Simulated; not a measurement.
With PBE in a plane-wave PAW code, BN in the zinc blende structure (F-43m) relaxes to a = 3.625 Å. N has 4 nearest neighbours from 1.57 Å (tetrahedral); B has 4 nearest neighbours from 1.57 Å (tetrahedral). Against the elements it lies at -1167 meV/atom, with no fitted shifts.

The Kohn–Sham gap is 4.46 eV (indirect). The valence maximum lies at Γ and the conduction minimum at X (3 equivalent valleys). Electrons at the band edge weigh 0.30, 0.30, 0.91 mₑ (principal values).

An equation-of-state fit gives a bulk modulus of 371 GPa.

Measured, for comparison: gap (eV) 6.20 [room temperature; 300 K; as given in arXiv:1206.3780] against 4.46; a (Å) 3.593 [static lattice; 0 K; as given in Tamar Goldzak, Xiao Wang, Hong-Zhou Ye et al., The Journal of Chemical Physics (2022), arXiv:2208.04865] against 3.625; B₀ (GPa) 410 [static lattice; 0 K; as given in Daniel Mejia-Rodriguez, S. B. Trickey, Physical review. B. (2018), arXiv:1807.09216] against 371. The calculation is for a static lattice.

Symmetry was held in the PBE relaxation. The references are the lowest solids computed at this level, not always the standard phases (solids in place of the gases).

Potentials: the later of the program's two PAW sets.
